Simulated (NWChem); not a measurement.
**O3 (ozone): levels of theory compared**

Wanted: a comparison of 6 runs (HF/aug-cc-pVDZ, BLYP/def2-TZVPP, B3LYP/6-31G*, revPBE/def2-TZVPP, CCSD(T)/aug-cc-pVDZ, CCSD(T)/def2-TZVPP) of O3 (ozone). 

Program for the calculation: NWChem 7.3.0.

**Experimental background.**

Q: Where does the antisymmetric stretch lie?
A: Infrared absorption in solid neon puts ν₃ at 1039 cm⁻¹ at 6.3 K [2] and at 1040.0 cm⁻¹ at 6.5 K [3]. Ozone formed when fragments of H₂O were deposited on a substrate at 10 K absorbs at 1040 cm⁻¹ [1]. These values agree within 1 cm⁻¹, although the surroundings differ.

Q: And the symmetric stretch?
A: A weak band at 1107 cm⁻¹, seen in neon at 6.3 K after laser vaporization of amorphous Mg₂SiO₄, is assigned to ν₁; the ν₁ + ν₃ combination was not seen [2].

Q: Can these bands be compared with harmonic frequencies?
A: Not directly. They are anharmonic fundamentals, and the harmonic values lie higher, by some 50 cm⁻¹ for ν₃ and 30 cm⁻¹ for ν₁.

Q: What are the rotational constants?
A: For gaseous ¹⁷O₃, high-resolution infrared spectra give A = 3.2955, B = 0.4154 and C = 0.3682 cm⁻¹ [4]. For ¹⁶O₃ the same paper quotes 3.5000, 0.4413 and 0.3909 cm⁻¹ from earlier work [4]. Both sets belong to the (001) state, with one quantum in ν₃, and so describe neither the ground state nor the equilibrium geometry. The heavier isotope accounts for the smaller constants of ¹⁷O₃.

Q: Where is the strong ultraviolet absorption?
A: The Hartley band was found at 257 nm in ozone ice, made at 22 K by irradiating a 1:1 mixture of solid O₂ and N₂ with 1 keV electrons [5]. This is a value for a molecular solid, not for the free molecule.

Sources

[1] "Water Formation through a Quantum Tunneling Surface Reaction, OH + H2, at 10 K" (2012, arXiv:1202.1035)
[2] "Cold condensation of dust in the ISM" (2015, arXiv:1502.00388)
[3] "Separate silicate and carbonaceous solids formed from mixed atomic and molecular species diffusing in neon ice" (2020, arXiv:2002.10728)
[4] "High Resolution Infrared Spectroscopy in Support of Ozone Atmospheric Monitoring and Validation of the Potential Energy Function" (2022, doi:10.3390/molecules27030911)
[5] "Vacuum ultraviolet photoabsorption spectroscopy of space-related ices: 1 keV electron irradiation of nitrogen- and oxygen-rich ices" (2020, arXiv:2008.01783)

This is context; the session makes no direct comparison.

## Step 1: The molecule

The species is O3 (3 atoms), meant as a singlet with charge 0. As SMILES, `O=[O+][O-]`. The coordinates come from a PBE0-D4/def2-TZVP relaxation.

Bond lengths: O1–O2 1.238 Å, O2–O3 1.238 Å. Angles: O1–O2–O3 118.4°.

## Step 2: Energy and gradient at HF/aug-cc-pVDZ (run 1)

run.py

```python
from ase import Atoms
from ase.calculators.nwchem import NWChem

molecule = Atoms(['O', 'O', 'O'], positions=[
    [0.848700, -0.535900, 0.409500],
    [-0.228900, -0.317600, -0.159400],
    [-0.619800, 0.853500, -0.250100],
])

calc = NWChem(
    label='o3',
    theory='scf',
    memory='2200 mb',
    basis='aug-cc-pVDZ',
    basispar='spherical bse',
    scf={'nopen': '0', 'rhf': None, 'thresh': '1e-08', 'maxiter': '80'},
)
molecule.calc = calc

forces = molecule.get_forces()
print(f"energy = {molecule.get_potential_energy():.6f} eV")
print("forces (eV/A):")
for s, f in zip(molecule.symbols, forces):
    print(f"{s:2s} {f[0]:10.5f} {f[1]:10.5f} {f[2]:10.5f}")
print("dipole (e A):", molecule.get_dipole_moment().round(4))
```

The run is started by

```bash
export ASE_NWCHEM_COMMAND="nwchem PREFIX.nwi > PREFIX.nwo"
python run.py
```

Log:

```text
energy = -6103.539175 eV
forces (eV/A):
O    -2.76142    0.65656   -1.44758
O     1.67651    2.32592    1.16744
O     1.08495   -2.98248    0.28010
dipole (e A): [-0.0891 -0.1236 -0.062 ]
```

The calculator wrote o3.nwi:

```
title "o3"

permanent_dir o3

scratch_dir o3

start o3

geometry units angstrom nocenter noautosym noautoz
  O  8.4870000000000001e-01 -5.3590000000000004e-01 4.0949999999999998e-01
  O  -2.2889999999999999e-01 -3.1759999999999999e-01 -1.5939999999999999e-01
  O  -6.1980000000000002e-01 8.5350000000000004e-01 -2.5009999999999999e-01
end

memory 2200 mb

basis spherical bse noprint
   * library aug-cc-pVDZ
end

scf
  nopen 0
  rhf
  thresh 1e-08
  maxiter 80
end

task scf gradient
```

o3.nwo:

```text
Northwest Computational Chemistry Package (NWChem) 7.3.0
             --------------------------------------------------------

           Job information
           ---------------

    nwchem branch   = 7.3.0
    use scalapack   = T
    input           = o3.nwi
    prefix          = o3.
    data base       = o3/o3.db
    status          = startup
    nproc           =        1

           Memory information
           ------------------

[... 5 lines left out ...]
    hardfail = no
[... 102 lines left out ...]
 Total energy =    -224.825137
[... 8 lines left out ...]
         Quadratically convergent ROHF
[... 15 lines left out ...]
       Final RHF  results
[... 4 lines left out ...]
      Two-electron energy =    153.350964021605
[... 31 lines left out ...]
                       ROHF Final Molecular Orbital Analysis
[... 248 lines left out ...]
                 ----------------------------------------
                 |  Time  |  1-e(secs)   |  2-e(secs)   |
                 ----------------------------------------
                 |  CPU   |       0.00   |       1.47   |
                 ----------------------------------------
                 |  WALL  |       0.00   |       1.47   |
                 ----------------------------------------

 Task  times  cpu:       14.0s     wall:       14.0s
 Total times  cpu:       14.1s     wall:       14.1s
```

Wall time 16 s (1 thread of Intel Xeon Platinum 8259CL at 2.50GHz (Skylake/Cascade Lake), shared host); peak memory 0.1 GiB.

## Step 3: Energy and forces at BLYP/def2-TZVPP (run 2)

sp.nw

```
START sp
TITLE "O3"
memory 2200 mb
charge 0
GEOMETRY noautosym nocenter noautoz
  O        0.848700      -0.535900       0.409500
  O       -0.228900      -0.317600      -0.159400
  O       -0.619800       0.853500      -0.250100
END
BASIS spherical bse
  * library def2-TZVPP
END
DFT
  xc becke88 lyp
  grid fine
  convergence energy 1e-08
  maxiter 100
  mulliken
  print low
END
TASK dft gradient
```

The run is started by

```bash
nwchem sp.nw > sp.out
```

Log:

```text
[...]
 d= 0,ls=0.0,diis     1   -225.3076652004 -2.96D+02  1.57D-02  2.97D+00     1.5
[...]
 d= 0,ls=0.0,diis    12   -225.5222080343 -1.22D-09  6.44D-08  1.22D-10    14.4
         Total DFT energy =     -225.522208034347
      One electron energy =     -449.210528108007
           Coulomb energy =      178.616929838956
    Exchange-Corr. energy =      -25.570263210428
 Nuclear repulsion energy =       70.641653445132
[...]
      Total Density - Mulliken Population Analysis
     ---------------------------------------------
    Atom       Charge   Shell Charges
 -----------   ------   -------------------------------------------------------
    1 O    8     8.14   0.80  1.17  0.65  0.92  0.41  1.83  1.65  0.67  0.00  0.04  0.00
    2 O    8     7.72   0.80  1.17  0.66  0.90  0.26  1.82  1.61  0.38  0.01  0.12  0.01
    3 O    8     8.14   0.80  1.17  0.65  0.92  0.41  1.83  1.65  0.67  0.00  0.04  0.00
[...]
                         DFT ENERGY GRADIENTS
    atom               coordinates                        gradient
                 x          y          z           x          y          z
   1 O       1.603810  -1.012704   0.773843   -0.046849   0.012336  -0.024432
   2 O      -0.432558  -0.600177  -0.301222    0.027414   0.038046   0.019091
   3 O      -1.171252   1.612881  -0.472620    0.019435  -0.050382   0.005340
 Task  times  cpu:       18.2s     wall:       18.2s
 Total times  cpu:       18.3s     wall:       18.3s
```

Run time: 19 s. Hardware: 1 thread of Intel Xeon Platinum 8259CL at 2.50GHz (Skylake/Cascade Lake), shared host; peak memory 0.12 GiB.

Runs 3 to 4 aren't shown in full; the table further down has their settings and results.

## Step 4: The energy at CCSD(T)/aug-cc-pVDZ (run 5)

job.nw

```
start job
memory stack 880 mb heap 220 mb global 1100 mb

geometry noautosym nocenter noautoz
  O     0.848700   -0.535900    0.409500
  O    -0.228900   -0.317600   -0.159400
  O    -0.619800    0.853500   -0.250100
end

basis spherical bse
  * library aug-cc-pVDZ
end

scf
  thresh 1e-08
  maxiter 80
end

ccsd
  freeze core 3
  maxiter 60
end

task ccsd(t)
```

The run is started by

```bash
nwchem job.nw > job.out
```

Log:

```text
[...]
  functions       =    69
[...]
  wavefunction    = RHF
[...]
         Total SCF energy =   -224.300929397066
      One-electron energy =   -448.293546863865
      Two-electron energy =    153.350964021667
 Nuclear repulsion energy =     70.641653445132
        Time for solution =     11.0s
[...]
 Total MP2 energy:           -224.952225328352199
[...]
             energy      energy      error      ampl     ampl      Block
                                                time     time      time
[...]
 Total CCSD energy:           -224.930871865695451
[...]
 Total CCSD+T(CCSD) energy:           -224.968155992362142
[...]
 Total CCSD(T) energy:                -224.965267514228714
[...]
```

Wall time 70 s (1 thread of Intel Xeon Platinum 8259CL at 2.50GHz (Skylake/Cascade Lake), shared host); peak memory 0.16 GiB.

## Step 5: The energy at CCSD(T)/def2-TZVPP (run 6)

o3.nw

```
start o3
title "O3"
memory total 2200 mb

geometry units angstroms noautosym nocenter noautoz
 O        0.848700      -0.535900       0.409500
 O       -0.228900      -0.317600      -0.159400
 O       -0.619800       0.853500      -0.250100
end

basis spherical bse
 * library def2-TZVPP
end

scf
 singlet
 rhf
 thresh 1e-08
 maxiter 80
 print medium
end

ccsd
 freeze core 3
 maxiter 60
end

task ccsd(t) energy
```

The run is started by

```bash
nwchem o3.nw > o3.out
```

Log:

```text
[...]
  functions       =    93
[...]
  wavefunction    = RHF
[...]
         Total SCF energy =   -224.362808324831
      One-electron energy =   -448.583566655282
      Two-electron energy =    153.579104885319
 Nuclear repulsion energy =     70.641653445132
        Time for solution =     21.1s
[...]
 Total MP2 energy:           -225.123620956113768
[...]
             energy      energy      error      ampl     ampl      Block
                                                time     time      time
[...]
 Total CCSD energy:           -225.095846061538055
[...]
 Total CCSD+T(CCSD) energy:           -225.142507140591960
[...]
 Total CCSD(T) energy:                -225.139376472066118
[...]
```

Wall time 3.6 min (1 thread of Intel Xeon Platinum 8259CL at 2.50GHz (Skylake/Cascade Lake), shared host); peak memory 0.24 GiB.

## Step 6: Overview of the runs

```tsv
run	level	iteration cap	module	energy (Eh)	HOMO energy (eV)	LUMO energy (eV)	HOMO–LUMO gap (eV)	wall time
1	HF/aug-cc-pVDZ	80	scf	-224.300929	-13.44	-0.91	12.53	16 s
2	BLYP/def2-TZVPP	100	dft	-225.522208	–	–	–	19 s
3	B3LYP/6-31G* (Cartesian functions)	100	dft	-225.404862	-9.01	-4.76	4.25	8.7 s
4	revPBE/def2-TZVPP	100	dft	-225.478408	-7.59	-5.64	1.95	20 s
5	CCSD(T)/aug-cc-pVDZ	80	ccsd(t)	-224.965268	-13.44	-0.91	12.53	70 s
6	CCSD(T)/def2-TZVPP	80	ccsd(t)	-225.139376	-13.36	-0.75	12.60	3.6 min
```

## Step 7: What came out

```
                                          quantity          value
                               run 6: total energy  -225.13938 Eh
        run 6: HOMO energy (Hartree–Fock orbitals)      -13.36 eV
        run 6: LUMO energy (Hartree–Fock orbitals)       -0.75 eV
      run 6: HOMO–LUMO gap (Hartree–Fock orbitals)       12.60 eV
run 6: correlation energy (3 core orbitals frozen)     -776.6 mEh
                             run 6: (T) correction     -43.53 mEh
```

What this shows: Over runs 1, 3, 4 the dipole moment (its size) runs from 0.63 D (B3LYP/6-31G*) to 0.79 D (HF/aug-cc-pVDZ). The two ends differ in method and basis. Over runs 1, 3, 4 the HOMO–LUMO gap runs from 1.95 eV (revPBE/def2-TZVPP) to 12.53 eV (HF/aug-cc-pVDZ). Totals of different functionals can't be ranked against each other. All runs together took 5.8 min, the longest 3.6 min.
